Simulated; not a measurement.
Question: SrVO$_{3}$ (cubic perovskite, Pm-3m) is relaxed with the unnamed program at the PBE level (PAW). What lattice parameters of the conventional cell result?

Answer: a = 3.858 Å.

Question: Is it a metal or does it have a gap at this level?

Answer: No gap at this level.

Measured, for comparison: a (Å) 3.842 [temperature not stated; as given in Samuel D. Marks, Lin Lin, Peng Zuo et al., Physical Review Materials (2021), arXiv:2103.05797] against 3.858. The calculation is for a static lattice.

Symmetry was held in the PBE relaxation. The workflow began spin-polarised and lost its moments. No Hubbard U is applied. The compound may be a true metal, but semilocal functionals without U, or a wrong spin order, can also close a gap. Spin–orbit coupling is left out wherever it is not named.

Potentials: the later of the program's two PAW sets.
